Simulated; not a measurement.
# C3H3NO: a spread of methods and bases

Aim: run C3H3NO under a spread of inputs, and see what each costs and gives.

Method: the settings change from run to run; program: unnamed code, Gaussian basis.

### 1 The geometry

The geometry comes from an earlier relaxation with PBE0-D4 in a triple-zeta def2 set; it is a stationary point, not always the lowest conformer.

SMILES `C#COC=N`, 8 atoms, charge 0, spin multiplicity 1.

Atoms are counted from 1 here; the program's logs count them from 0.

Bond lengths: C1–C2 1.198 Å, C1–H6 1.063 Å, C2–O3 1.298 Å, O3–C4 1.398 Å, C4–N5 1.243 Å, C4–H7 1.085 Å, N5–H8 1.022 Å. Angles: C2–C1–H6 178.4°, C1–C2–O3 179.7°, C2–O3–C4 116.6°, O3–C4–N5 127.7°, O3–C4–H7 107.9°, N5–C4–H7 124.4°, C4–N5–H8 112.7°.

### 2 r2SCAN50/pcseg-2

Options: D3(BJ) with three-body dispersion, the search for lower states set to off.

Contents of in.yaml:

```yaml
crystal:
  periodic: [false, false, false]
  atoms:
    - {symbol: C, position_ang: [-0.126829, 1.195217, 1.545031]}
    - {symbol: C, position_ang: [0.472162, 0.512819, 0.764172]}
    - {symbol: O, position_ang: [1.127390, -0.225233, -0.079015]}
    - {symbol: C, position_ang: [0.374673, -0.867101, -1.066339]}
    - {symbol: N, position_ang: [-0.855125, -0.817037, -1.236756]}
    - {symbol: H, position_ang: [-0.632197, 1.807642, 2.252101]}
    - {symbol: H, position_ang: [1.056796, -1.438887, -1.686144]}
    - {symbol: H, position_ang: [-1.324768, -0.224519, -0.548950]}
basis:
  gaussian: {orbitals: pcseg-2}
hamiltonian: {xc: {name: r2SCAN50}, dispersion: d3bjatm}
scf: {lower_state_search: off}
output: {forces: true}
```

Command:

```console
$ dft run in.yaml --threads 2 --pin off --events-out ev --progress --plain --max-ram 4352MiB
```

The log of the run:

```text
Functional definition: r2SCAN50
  name "r2SCAN50"
  cite "Bursch, Neugebauer, Ehlert & Grimme, J. Chem. Phys. 156, 134105 (2022) doi:10.1063/5.0086040"
  cite "Furness, Kaplan, Ning, Perdew & Sun, J. Phys. Chem. Lett. 11, 8208 (2020) doi:10.1021/acs.jpclett.0c02405"
  cite "Furness, Kaplan, Ning, Perdew & Sun, J. Phys. Chem. Lett. 11, 9248 (2020) doi:10.1021/acs.jpclett.0c03077"
  parent r2scan
  parameter a = 0.5
  parameter k0 = 0.174
  parameter k1 = 0.065
  parameter a1 = 4.9479
  exchange = (1 - a)*r2scan_x(k0 = k0, k1 = k1, a1 = a1) + a*exact_x
  correlation = r2scan_c
these checks for a lower state are left out or cut short: stability, starts, cluster_reference, orbital_swaps, neighbouring_geometries, increment
1044 factors; their error is unknown
mean field evaluation 1: about -6685.2437 eV, gradient 5.0e1 eV
mean field evaluation 2: about -6685.2710 eV, gradient 4.9e1 eV
mean field evaluation 4: about -6690.2474 eV, gradient 2.7e0 eV
mean field evaluation 8: about -6690.2667 eV, gradient 1.1e-1 eV
mean field evaluation 16: about -6690.3310 eV, gradient 1.6e-4 eV
mean field -6690.33096332 eV, -245.8651280329 hartree, gradient 6.9e-6 eV, S^2 0.000000; 0 other end points of the search recorded, 0 dependent functions left out
the calculation of the forces begins
reference -6690.33097062 eV, -245.8651283011 hartree; 18, 18 occupied and 174, 174 virtual orbitals, 1044 factors
Total energy: -6690.37979545 eV, -245.8669225804 hartree
Atom 0 at    -0.126829     1.195217     1.545031 Å, force     0.604639    -0.690308    -0.789918 eV/Å
Atom 1 at     0.472162     0.512819     0.764172 Å, force    -0.489227     0.554305     0.633607 eV/Å
Atom 2 at     1.127390    -0.225233    -0.079015 Å, force    -0.723832     0.025041    -0.106136 eV/Å
Atom 3 at     0.374673    -0.867101    -1.066339 Å, force    -0.401694     0.128335     0.091251 eV/Å
Atom 4 at    -0.855125    -0.817037    -1.236756 Å, force     0.825803     0.282557     0.529588 eV/Å
Atom 5 at    -0.632197     1.807642     2.252101 Å, force     0.175088    -0.214536    -0.248142 eV/Å
Atom 6 at     1.056796    -1.438887    -1.686144 Å, force    -0.265502     0.215210     0.231687 eV/Å
Atom 7 at    -1.324768    -0.224519    -0.548950 Å, force     0.274727    -0.300605    -0.341939 eV/Å
Dipole moment:     0.081488     0.093580     0.138527 e Å
Checks for a lower state left out: stability, starts, cluster_reference, orbital_swaps, neighbouring_geometries, increment
```

It took 4.6 s on 2 threads of Arm Neoverse V1, shared host; peak memory 0.39 GiB.

Largest force 1.211 eV/Å, dipole 0.89 D.

### 3 B97/6-31++G**

Options: atoms shaken by 0.03 Å.

Contents of in.yaml:

```yaml
crystal:
  periodic: [false, false, false]
  atoms:
    - {symbol: C, position_ang: [-0.094518, 1.212773, 1.592641]}
    - {symbol: C, position_ang: [0.507654, 0.502055, 0.754860]}
    - {symbol: O, position_ang: [1.137056, -0.273899, -0.083549]}
    - {symbol: C, position_ang: [0.341497, -0.822267, -1.066354]}
    - {symbol: N, position_ang: [-0.854653, -0.799599, -1.244110]}
    - {symbol: H, position_ang: [-0.649069, 1.779968, 2.219403]}
    - {symbol: H, position_ang: [1.031092, -1.440139, -1.724277]}
    - {symbol: H, position_ang: [-1.342866, -0.166769, -0.556866]}
basis:
  gaussian: {orbitals: "6-31++G**"}
hamiltonian: {xc: {name: B97}}
output: {forces: true}
```

The command is unchanged.

The log of the run:

```text
Functional definition: B97
  name "B97"
  cite "Becke, J. Chem. Phys. 107, 8554 (1997) doi:10.1063/1.475007"
  parameter cx = 0.1943
  parameter cx0 = 0.8094
  parameter cx1 = 0.5073
  parameter cx2 = 0.7481
  parameter css0 = 0.1737
  parameter css1 = 2.3487
  parameter css2 = -2.4868
  parameter cos0 = 0.9454
  parameter cos1 = 0.7471
  parameter cos2 = -4.5961
  exchange = spin_sum(e_x_unif_s*poly(b97_u_x, cx0, cx1, cx2)) + cx*exact_x
  correlation = spin_sum(e_c_pw_same_spin*poly(b97_u_same, css0, css1, css2))
      + integral(e_c_pw_opposite_spin*poly(b97_u_opposite, cos0, cos1, cos2))
1016 factors; integrals over basis functions are off by at most 9.7e-4 eV
mean field evaluation 1: about -6682.4533 eV, gradient 6.3e1 eV
mean field evaluation 2: about -6673.2221 eV, gradient 8.7e1 eV
mean field evaluation 4: about -6690.9217 eV, gradient 6.1e0 eV
mean field evaluation 8: about -6691.2091 eV, gradient 1.1e0 eV
mean field evaluation 16: about -6691.2117 eV, gradient 1.1e-4 eV
mean field -6691.21165928 eV, -245.8974930125 hartree, gradient 2.4e-5 eV, S^2 0.000000; 0 other end points of the search recorded, 0 dependent functions left out
the calculation of the forces begins
reference -6691.21170404 eV, -245.8974946571 hartree; 18, 18 occupied and 95, 95 virtual orbitals, 1016 factors
Total energy: -6691.21170404 eV, -245.8974946571 hartree
Atom 0 at    -0.094518     1.212773     1.592641 Å, force     3.228175    -3.784447    -4.429568 eV/Å
Atom 1 at     0.507654     0.502055     0.754860 Å, force    -1.972125     2.572268     3.294932 eV/Å
Atom 2 at     1.137056    -0.273899    -0.083549 Å, force     0.385097     0.695390     0.586977 eV/Å
Atom 3 at     0.341497    -0.822267    -1.066354 Å, force     4.654597    -2.433095    -1.641261 eV/Å
Atom 4 at    -0.854653    -0.799599    -1.244110 Å, force    -4.499056     1.361471     0.341238 eV/Å
Atom 5 at    -0.649069     1.779968     2.219403 Å, force    -1.334536     1.551444     1.721748 eV/Å
Atom 6 at     1.031092    -1.440139    -1.724277 Å, force    -0.762709     0.783217     0.766740 eV/Å
Atom 7 at    -1.342866    -0.166769    -0.556866 Å, force     0.300558    -0.746247    -0.640806 eV/Å
Dipole moment:     0.032909     0.119385     0.140064 e Å
```

Wall time 4.8 s (2 threads of Arm Neoverse V1, shared host).

Largest force 6.661 eV/Å, dipole 0.90 D.

### 4 r2SCAN50/aug-cc-pVDZ

Set apart from the defaults: multiplicity 3, atoms shaken by 0.03 Å, D3(BJ) with three-body dispersion, the search for lower states set to off.

Contents of in.yaml:

```yaml
crystal:
  periodic: [false, false, false]
  atoms:
    - {symbol: C, position_ang: [-0.124365, 1.257042, 1.547297]}
    - {symbol: C, position_ang: [0.413059, 0.512800, 0.778569]}
    - {symbol: O, position_ang: [1.170903, -0.254793, -0.055802]}
    - {symbol: C, position_ang: [0.410673, -0.855640, -1.072457]}
    - {symbol: N, position_ang: [-0.902853, -0.860191, -1.235571]}
    - {symbol: H, position_ang: [-0.588478, 1.841435, 2.274779]}
    - {symbol: H, position_ang: [1.022246, -1.438344, -1.715213]}
    - {symbol: H, position_ang: [-1.291525, -0.222170, -0.507300]}
basis:
  gaussian: {orbitals: aug-cc-pVDZ}
magnetization: {spin_polarized: true, initial_magnetization: 2}
hamiltonian: {xc: {name: r2SCAN50}, dispersion: d3bjatm}
scf: {lower_state_search: off}
```

Same command.

The log of the run:

```text
Functional definition: r2SCAN50
  name "r2SCAN50"
  cite "Bursch, Neugebauer, Ehlert & Grimme, J. Chem. Phys. 156, 134105 (2022) doi:10.1063/5.0086040"
  cite "Furness, Kaplan, Ning, Perdew & Sun, J. Phys. Chem. Lett. 11, 8208 (2020) doi:10.1021/acs.jpclett.0c02405"
  cite "Furness, Kaplan, Ning, Perdew & Sun, J. Phys. Chem. Lett. 11, 9248 (2020) doi:10.1021/acs.jpclett.0c03077"
  parent r2scan
  parameter a = 0.5
  parameter k0 = 0.174
  parameter k1 = 0.065
  parameter a1 = 4.9479
  exchange = (1 - a)*r2scan_x(k0 = k0, k1 = k1, a1 = a1) + a*exact_x
  correlation = r2scan_c
these checks for a lower state are left out or cut short: stability, starts, cluster_reference, orbital_swaps, neighbouring_geometries, increment
1407 factors; their error is unknown
mean field evaluation 1: about -6677.4560 eV, gradient 3.4e1 eV
mean field evaluation 2: about -6667.9025 eV, gradient 5.3e1 eV
mean field evaluation 4: about -6683.4231 eV, gradient 6.9e0 eV
mean field evaluation 8: about -6684.2876 eV, gradient 7.9e-1 eV
mean field evaluation 16: about -6684.3710 eV, gradient 3.8e-2 eV
mean field evaluation 32: about -6684.3711 eV, gradient 6.2e-5 eV
mean field -6684.37108950 eV, -245.6461067097 hartree, gradient 8.4e-6 eV, S^2 2.014390; 0 other end points of the search recorded, 0 dependent functions left out
reference -6684.37111334 eV, -245.6461075857 hartree; 19, 17 occupied and 123, 125 virtual orbitals, 1407 factors
Total energy: -6684.41969213 eV, -245.6478928232 hartree
Checks for a lower state left out: stability, starts, cluster_reference, orbital_swaps, neighbouring_geometries, increment
```

Wall time 7.5 s (2 threads of Arm Neoverse V1, shared host); peak memory 0.38 GiB.

⟨S²⟩ 2.014.

### 5 HSE06/aug-cc-pVDZ

Set apart from the defaults: D4 dispersion.

Contents of in.yaml:

```yaml
crystal:
  periodic: [false, false, false]
  atoms:
    - {symbol: C, position_ang: [-0.126829, 1.195217, 1.545031]}
    - {symbol: C, position_ang: [0.472162, 0.512819, 0.764172]}
    - {symbol: O, position_ang: [1.127390, -0.225233, -0.079015]}
    - {symbol: C, position_ang: [0.374673, -0.867101, -1.066339]}
    - {symbol: N, position_ang: [-0.855125, -0.817037, -1.236756]}
    - {symbol: H, position_ang: [-0.632197, 1.807642, 2.252101]}
    - {symbol: H, position_ang: [1.056796, -1.438887, -1.686144]}
    - {symbol: H, position_ang: [-1.324768, -0.224519, -0.548950]}
basis:
  gaussian: {orbitals: aug-cc-pVDZ}
hamiltonian: {xc: {name: HSE06}, dispersion: d4}
```

Same command.

The log of the run:

```text
Functional definition: HSE06
  name "HSE06"
  cite "Heyd, Scuseria & Ernzerhof, J. Chem. Phys. 118, 8207 (2003) doi:10.1063/1.1564060"
  cite "Krukau, Vydrov, Izmaylov & Scuseria, J. Chem. Phys. 125, 224106 (2006) doi:10.1063/1.2404663"
  cite "Heyd & Scuseria, J. Chem. Phys. 120, 7274 (2004) doi:10.1063/1.1668634"
  cite "Ernzerhof & Perdew, J. Chem. Phys. 109, 3313 (1998) doi:10.1063/1.476928"
  cite "Perdew, Burke & Ernzerhof, Phys. Rev. Lett. 77, 3865 (1996) doi:10.1103/PhysRevLett.77.3865"
  parent pbe
  parameter a = 0.25
  parameter omega = 0.11/bohr
  # The whole range is PBE's own exchange, as in plane waves. The composition of these papers is wPBEh.
  exchange = pbe_x - a*pbe_x_sr(omega) + a*exact_x_sr(omega)
  correlation = pbe_c
1280 factors; their error is unknown
206 factors; integrals over basis functions are off by at most 5.1e-7 eV
mean field evaluation 1: about -6678.3163 eV, gradient 6.0e1 eV
mean field evaluation 2: about -6670.4985 eV, gradient 8.2e1 eV
mean field evaluation 4: about -6686.3470 eV, gradient 5.0e0 eV
mean field evaluation 8: about -6686.3997 eV, gradient 2.5e-1 eV
mean field evaluation 16: about -6686.4131 eV, gradient 1.4e-4 eV
mean field -6686.41309412 eV, -245.7211489952 hartree, gradient 2.4e-5 eV, S^2 0.000000; 0 other end points of the search recorded, 0 dependent functions left out
reference -6686.41316578 eV, -245.7211516288 hartree; 18, 18 occupied and 124, 124 virtual orbitals, 1280 factors
Total energy: -6686.51972462 eV, -245.7250675940 hartree
```

Run time: 2.6 s. Hardware: 2 threads of Arm Neoverse V1, shared host.

(Continued in part 2 of 2.)
